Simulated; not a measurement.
For chalcopyrite CdSnP2, PBE+SOC (PAW) gives:

| Item | Result |
|---|---|
| lattice parameter a | 5.976 Å |
| c axis length | 11.719 Å |
| bulk modulus B0 | 57.2 GPa |
| band gap | 0.25 eV |

**Question.** What does r²SCAN (plane waves, PAW) give for the same quantities?

**Answer.** 
- lattice constant a: 5.933 Å (falls by 0.7 %)
- lattice parameter c: 11.600 Å (shrinks by 1.0 %)
- bulk modulus: 64.9 GPa (grows by 13 %)
- band gap: 0.78 eV (rises by 0.53 eV)

For comparison: band gap 1.17 eV (measured, temperature not stated, not corrected to a static lattice, direct or pseudo-direct at Γ; as tabulated in Ghosh et al. (2024), arXiv:2401.16805).

Changes are worked out from the printed values.

Unless a cell is named, each level is at its own relaxed cell (PBE+SOC 26.17, r²SCAN 25.52 Å³/atom).

Spin–orbit coupling is included only where a level's name says +SOC; with heavier elements it mostly lowers gaps and can invert bands. Density-functional gaps are differences of (generalised) Kohn–Sham levels.

Caveats: the relaxation could not lower the start's symmetry, so the cell can be a saddle point above a distorted one (PBE+SOC, r²SCAN). The program's density-functional and Hartree–Fock values are scalar-relativistic unless marked +SOC, with PAW data made under PBE.
